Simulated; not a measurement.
# C₅H₆S: single points with varied inputs

Aim: run C₅H₆S under a spread of inputs, and see what each costs and gives.

Computed with an electronic-structure code, Gaussian basis. Level: the settings change from run to run.

## 1. The relaxed structure

The structure was relaxed beforehand with PBE0-D4 in a triple-zeta def2 set.

SMILES `Cc1ccsc1`, 12 atoms, charge 0, spin multiplicity 1.

Atoms are counted from 1 here; the program's logs count them from 0.

Bond lengths: C1–C2 1.493 Å, C1–H7 1.091 Å, C1–H8 1.094 Å, C1–H9 1.094 Å, C2–C3 1.423 Å, C2–C6 1.366 Å, C3–C4 1.362 Å, C3–H10 1.083 Å, C4–S5 1.705 Å, C4–H11 1.079 Å, S5–C6 1.706 Å, C6–H12 1.080 Å. Angles: C2–C1–H7 111.3°, C2–C1–H8 111.2°, C2–C1–H9 111.1°, H7–C1–H8 107.9°, H7–C1–H9 107.9°, H8–C1–H9 107.2°, C1–C2–C3 124.1°, C1–C2–C6 124.7°, C3–C2–C6 111.2°, C2–C3–C4 113.2°, C2–C3–H10 123.6°, C4–C3–H10 123.3°, C3–C4–S5 111.4°, C3–C4–H11 128.2°, S5–C4–H11 120.4°, C4–S5–C6 91.9°, C2–C6–S5 112.3°, C2–C6–H12 127.5° and more.

## 2. BHLYP/def2-TZVPD

This run has a point charge of 1.00 e beside it, D3(BJ) dispersion.

in.yaml reads:

```yaml
crystal:
  periodic: [false, false, false]
  atoms:
    - {symbol: C, position_ang: [-0.551632, -0.595343, 1.532041]}
    - {symbol: C, position_ang: [-0.153273, 0.020777, 0.231633]}
    - {symbol: C, position_ang: [0.790405, -0.552631, -0.665838]}
    - {symbol: C, position_ang: [0.987806, 0.196253, -1.785710]}
    - {symbol: S, position_ang: [0.031049, 1.606998, -1.766897]}
    - {symbol: C, position_ang: [-0.642094, 1.200435, -0.252423]}
    - {symbol: H, position_ang: [-1.287928, 0.018845, 2.051905]}
    - {symbol: H, position_ang: [-0.986601, -1.587520, 1.382280]}
    - {symbol: H, position_ang: [0.311870, -0.716449, 2.192158]}
    - {symbol: H, position_ang: [1.301480, -1.489100, -0.479574]}
    - {symbol: H, position_ang: [1.643956, -0.008513, -2.617763]}
    - {symbol: H, position_ang: [-1.368038, 1.851049, 0.212188]}
basis:
  gaussian: {orbitals: def2-TZVPD, point_charges: [{charge: 1.00, position_ang: [6.488, 0.959, -0.478]}]}
hamiltonian: {xc: {name: BHLYP}, dispersion: d3bj}
output: {forces: true}
```

The run is started by

```console
$ dft run in.yaml --threads 4 --pin off --events-out ev --progress --plain --max-ram 10444MiB
```

Standard output (excerpt; [...] marks lines left out):

```text
Functional definition: BHLYP
  name "BHLYP"
  cite "Becke, J. Chem. Phys. 98, 1372 (1993) doi:10.1063/1.464304"
  cite "Becke, Phys. Rev. A 38, 3098 (1988) doi:10.1103/PhysRevA.38.3098"
  cite "Lee, Yang & Parr, Phys. Rev. B 37, 785 (1988) doi:10.1103/PhysRevB.37.785"
[...]
1796 factors; their error is unknown
[...]
mean field -16116.88467015 eV, -592.2845872112 hartree, gradient 2.7e-5 eV, S^2 0.000000; 0 other end points of the search recorded, 0 dependent functions left out
[...]
reference -16116.88487465 eV, -592.2845947264 hartree; 26, 26 occupied and 259, 259 virtual orbitals, 1796 factors
Total energy: -16117.32306537 eV, -592.3006979384 hartree
Atom 0 at    -0.551632    -0.595343     1.532041 Å, force    -0.087415    -0.128003     0.205743 eV/Å
Atom 1 at    -0.153273     0.020777     0.231633 Å, force    -0.170502     0.391566    -0.126783 eV/Å
Atom 2 at     0.790405    -0.552631    -0.665838 Å, force     0.242562     0.006544    -0.215277 eV/Å
Atom 3 at     0.987806     0.196253    -1.785710 Å, force     0.162029    -0.162108     0.151477 eV/Å
Atom 4 at     0.031049     1.606998    -1.766897 Å, force    -0.007038    -0.027160     0.004738 eV/Å
Atom 5 at    -0.642094     1.200435    -0.252423 Å, force     0.055050    -0.235323     0.254543 eV/Å
Atom 6 at    -1.287928     0.018845     2.051905 Å, force     0.211786    -0.173598    -0.153600 eV/Å
Atom 7 at    -0.986601    -1.587520     1.382280 Å, force     0.117752     0.281294     0.035028 eV/Å
Atom 8 at     0.311870    -0.716449     2.192158 Å, force    -0.228816     0.030693    -0.164658 eV/Å
Atom 9 at     1.301480    -1.489100    -0.479574 Å, force    -0.206500     0.234483    -0.062028 eV/Å
Atom 10 at     1.643956    -0.008513    -2.617763 Å, force    -0.255671    -0.000045     0.213708 eV/Å
Atom 11 at    -1.368038     1.851049     0.212188 Å, force     0.213574    -0.228120    -0.143643 eV/Å
Dipole moment:    -0.212488    -0.132745     0.174304 e Å
```

It took 8 s on 4 threads of Arm Neoverse V1, shared host; peak memory 1.1 GiB.

Largest force 0.445 eV/Å, dipole 1.47 D.

## 3. r2SCAN/cc-pVDZ

Options: a grid of angular degree 47, D4 dispersion.

in.yaml, as its differences from that of step 2:

```diff
@@ -16,4 +16,4 @@
 basis:
-  gaussian: {orbitals: def2-TZVPD, point_charges: [{charge: 1.00, position_ang: [6.488, 0.959, -0.478]}]}
-hamiltonian: {xc: {name: BHLYP}, dispersion: d3bj}
+  gaussian: {orbitals: cc-pVDZ, final_grid: {core_spheres: 20, valence_spheres: 16, degree: 47}}
+hamiltonian: {xc: {name: r2SCAN}, dispersion: d4}
 output: {forces: true}
```

The command is unchanged.

Standard output (excerpt; [...] marks lines left out):

```text
Functional definition: r2SCAN
  name "r2SCAN"
  cite "Furness, Kaplan, Ning, Perdew & Sun, J. Phys. Chem. Lett. 11, 8208 (2020) doi:10.1021/acs.jpclett.0c02405"
  cite "Furness, Kaplan, Ning, Perdew & Sun, J. Phys. Chem. Lett. 11, 9248 (2020) doi:10.1021/acs.jpclett.0c03077"
  parent r2scan
[...]
1499 factors; their error is unknown
[...]
mean field -16114.48646342 eV, -592.1964547395 hartree, gradient 8.8e-6 eV, S^2 0.000000; 0 other end points of the search recorded, 0 dependent functions left out
[...]
reference -16114.48647316 eV, -592.1964550974 hartree; 26, 26 occupied and 92, 92 virtual orbitals, 1499 factors
Total energy: -16114.56552282 eV, -592.1993601190 hartree
Atom 0 at    -0.551632    -0.595343     1.532041 Å, force     0.016830     0.068186    -0.097636 eV/Å
Atom 1 at    -0.153273     0.020777     0.231633 Å, force     0.045945    -0.365019     0.307697 eV/Å
Atom 2 at     0.790405    -0.552631    -0.665838 Å, force     0.024117    -0.277888     0.265932 eV/Å
Atom 3 at     0.987806     0.196253    -1.785710 Å, force     0.278177    -0.150572    -0.286232 eV/Å
Atom 4 at     0.031049     1.606998    -1.766897 Å, force    -0.125328     0.784001    -0.643334 eV/Å
Atom 5 at    -0.642094     1.200435    -0.252423 Å, force    -0.291367     0.230646     0.224485 eV/Å
Atom 6 at    -1.287928     0.018845     2.051905 Å, force    -0.202645     0.159253     0.153979 eV/Å
Atom 7 at    -0.986601    -1.587520     1.382280 Å, force    -0.116120    -0.281224    -0.028013 eV/Å
Atom 8 at     0.311870    -0.716449     2.192158 Å, force     0.233351    -0.046738     0.191962 eV/Å
Atom 9 at     1.301480    -1.489100    -0.479574 Å, force     0.161919    -0.294116     0.056192 eV/Å
Atom 10 at     1.643956    -0.008513    -2.617763 Å, force     0.216599    -0.052937    -0.289783 eV/Å
Atom 11 at    -1.368038     1.851049     0.212188 Å, force    -0.241478     0.226408     0.144752 eV/Å
Dipole moment:     0.000894    -0.125609     0.133524 e Å
```

Wall time 3.5 s (4 threads of Arm Neoverse V1, shared host).

Largest force 1.022 eV/Å, dipole 0.88 D.

## 4. PBEsol/cc-pVTZ-DK

Options: D3(BJ) with three-body dispersion.

in.yaml, as its differences from that of step 3:

```diff
@@ -16,4 +16,3 @@
 basis:
-  gaussian: {orbitals: cc-pVDZ, final_grid: {core_spheres: 20, valence_spheres: 16, degree: 47}}
-hamiltonian: {xc: {name: r2SCAN}, dispersion: d4}
-output: {forces: true}
+  gaussian: {orbitals: cc-pVTZ-DK}
+hamiltonian: {xc: {name: PBEsol}, dispersion: d3bjatm}
```

Same command.

Standard output:

```text
Functional definition: PBEsol
  name "PBEsol"
  cite "Perdew et al., Phys. Rev. Lett. 100, 136406 (2008) doi:10.1103/PhysRevLett.100.136406"
  cite "Perdew, Burke & Ernzerhof, Phys. Rev. Lett. 77, 3865 (1996) doi:10.1103/PhysRevLett.77.3865"
  parent pbesol
  exchange = pbesol_x
  correlation = pbesol_c
1455 factors; their error is unknown
mean field evaluation 1: about -16077.7600 eV, gradient 9.6e1 eV
mean field evaluation 2: about -15952.0620 eV, gradient 2.4e2 eV
mean field evaluation 4: about -16095.0431 eV, gradient 4.5e1 eV
mean field evaluation 8: about -16100.3216 eV, gradient 3.8e-1 eV
mean field evaluation 16: about -16100.2772 eV, gradient 5.5e-4 eV
mean field -16100.27724993 eV, -591.6742757750 hartree, gradient 2.6e-5 eV, S^2 0.000000; 0 other end points of the search recorded, 0 dependent functions left out
reference -16100.27728872 eV, -591.6742772004 hartree; 26, 26 occupied and 242, 242 virtual orbitals, 1455 factors
Total energy: -16100.40158436 eV, -591.6788449809 hartree
Relativity: scalar
```

Run time: 2.6 s. Hardware: 4 threads of Arm Neoverse V1, shared host.

## 5. SPW92/pcseg-2

Options: charge +1, multiplicity 2.

in.yaml, as its differences from that of step 4:

```diff
@@ -16,3 +16,6 @@
 basis:
-  gaussian: {orbitals: cc-pVTZ-DK}
-hamiltonian: {xc: {name: PBEsol}, dispersion: d3bjatm}
+  gaussian: {orbitals: pcseg-2}
+total_charge: 1
+magnetization: {spin_polarized: true, initial_magnetization: 1}
+hamiltonian: {xc: {name: SPW92}}
+output: {forces: true}
```

Launched as before.

Standard output (excerpt; [...] marks lines left out):

```text
Functional definition: SPW92
  name "SPW92"
  cite "Dirac, Proc. Camb. Phil. Soc. 26, 376 (1930) doi:10.1017/S0305004100016108"
  cite "Slater, Phys. Rev. 81, 385 (1951) doi:10.1103/PhysRev.81.385"
  cite "Perdew & Wang, Phys. Rev. B 45, 13244 (1992) doi:10.1103/PhysRevB.45.13244"
[...]
1362 factors; their error is unknown
[...]
mean field -16025.50346896 eV, -588.9263900080 hartree, gradient 1.0e-5 eV, S^2 0.752700; 3 other end points of the search recorded, 0 dependent functions left out
[...]
reference -16025.50351084 eV, -588.9263915471 hartree; 26, 25 occupied and 242, 243 virtual orbitals, 1362 factors
Total energy: -16025.50351084 eV, -588.9263915471 hartree
Atom 0 at    -0.551632    -0.595343     1.532041 Å, force    -0.066700     1.185988    -1.166167 eV/Å
Atom 1 at    -0.153273     0.020777     0.231633 Å, force     1.189837    -3.064465     1.375607 eV/Å
Atom 2 at     0.790405    -0.552631    -0.665838 Å, force    -0.117781    -0.016371     0.211351 eV/Å
Atom 3 at     0.987806     0.196253    -1.785710 Å, force     0.071860    -0.924585     0.875259 eV/Å
Atom 4 at     0.031049     1.606998    -1.766897 Å, force    -1.315529     1.203971     0.813647 eV/Å
Atom 5 at    -0.642094     1.200435    -0.252423 Å, force    -0.125137     2.242634    -2.202696 eV/Å
Atom 6 at    -1.287928     0.018845     2.051905 Å, force    -0.192687     0.158224     0.139487 eV/Å
Atom 7 at    -0.986601    -1.587520     1.382280 Å, force     0.006281    -0.494617    -0.099387 eV/Å
Atom 8 at     0.311870    -0.716449     2.192158 Å, force     0.427091    -0.212173     0.165089 eV/Å
Atom 9 at     1.301480    -1.489100    -0.479574 Å, force     0.149462    -0.296252     0.078401 eV/Å
Atom 10 at     1.643956    -0.008513    -2.617763 Å, force     0.300125    -0.096834    -0.376485 eV/Å
Atom 11 at    -1.368038     1.851049     0.212188 Å, force    -0.326822     0.314481     0.185894 eV/Å
Dipole moment:    -0.010250    -0.173865     0.203208 e Å
```

Wall time 5 s (4 threads of Arm Neoverse V1, shared host).

Largest force 3.564 eV/Å, ⟨S²⟩ 0.753.

## 6. SPW92/def2-TZVP

in.yaml, as its differences from that of step 5:

```diff
@@ -16,5 +16,3 @@
 basis:
-  gaussian: {orbitals: pcseg-2}
-total_charge: 1
-magnetization: {spin_polarized: true, initial_magnetization: 1}
+  gaussian: {orbitals: def2-TZVP}
 hamiltonian: {xc: {name: SPW92}}
```

Same command.

Standard output (excerpt; [...] marks lines left out):

```text
Functional definition: SPW92
  name "SPW92"
  cite "Dirac, Proc. Camb. Phil. Soc. 26, 376 (1930) doi:10.1017/S0305004100016108"
  cite "Slater, Phys. Rev. 81, 385 (1951) doi:10.1103/PhysRev.81.385"
  cite "Perdew & Wang, Phys. Rev. B 45, 13244 (1992) doi:10.1103/PhysRevB.45.13244"
[...]
1425 factors; their error is unknown
[...]
mean field -16034.08929300 eV, -589.2419132216 hartree, gradient 5.8e-6 eV, S^2 0.000000; 0 other end points of the search recorded, 0 dependent functions left out
[...]
reference -16034.08933001 eV, -589.2419145820 hartree; 26, 26 occupied and 202, 202 virtual orbitals, 1425 factors
Total energy: -16034.08933001 eV, -589.2419145820 hartree
Atom 0 at    -0.551632    -0.595343     1.532041 Å, force     0.164843     0.255099    -0.535814 eV/Å
Atom 1 at    -0.153273     0.020777     0.231633 Å, force     0.123000    -0.305326     0.120114 eV/Å
Atom 2 at     0.790405    -0.552631    -0.665838 Å, force    -0.335012     0.350717     0.166742 eV/Å
Atom 3 at     0.987806     0.196253    -1.785710 Å, force    -0.252299     0.189034     0.199260 eV/Å
Atom 4 at     0.031049     1.606998    -1.766897 Å, force     0.013547    -0.123004     0.107574 eV/Å
Atom 5 at    -0.642094     1.200435    -0.252423 Å, force     0.244402    -0.100161    -0.278266 eV/Å
Atom 6 at    -1.287928     0.018845     2.051905 Å, force    -0.211129     0.181213     0.143937 eV/Å
Atom 7 at    -0.986601    -1.587520     1.382280 Å, force    -0.114481    -0.274003    -0.041168 eV/Å
Atom 8 at     0.311870    -0.716449     2.192158 Å, force     0.236936    -0.038205     0.179879 eV/Å
Atom 9 at     1.301480    -1.489100    -0.479574 Å, force     0.163924    -0.311112     0.071212 eV/Å
Atom 10 at     1.643956    -0.008513    -2.617763 Å, force     0.215665    -0.051319    -0.290025 eV/Å
Atom 11 at    -1.368038     1.851049     0.212188 Å, force    -0.249397     0.227068     0.156556 eV/Å
Dipole moment:    -0.000759    -0.123027     0.133365 e Å
```

Wall time 1.8 s (4 threads of Arm Neoverse V1, shared host).

Largest force 0.616 eV/Å, dipole 0.87 D.

(Part 1 of 2 ends here.)
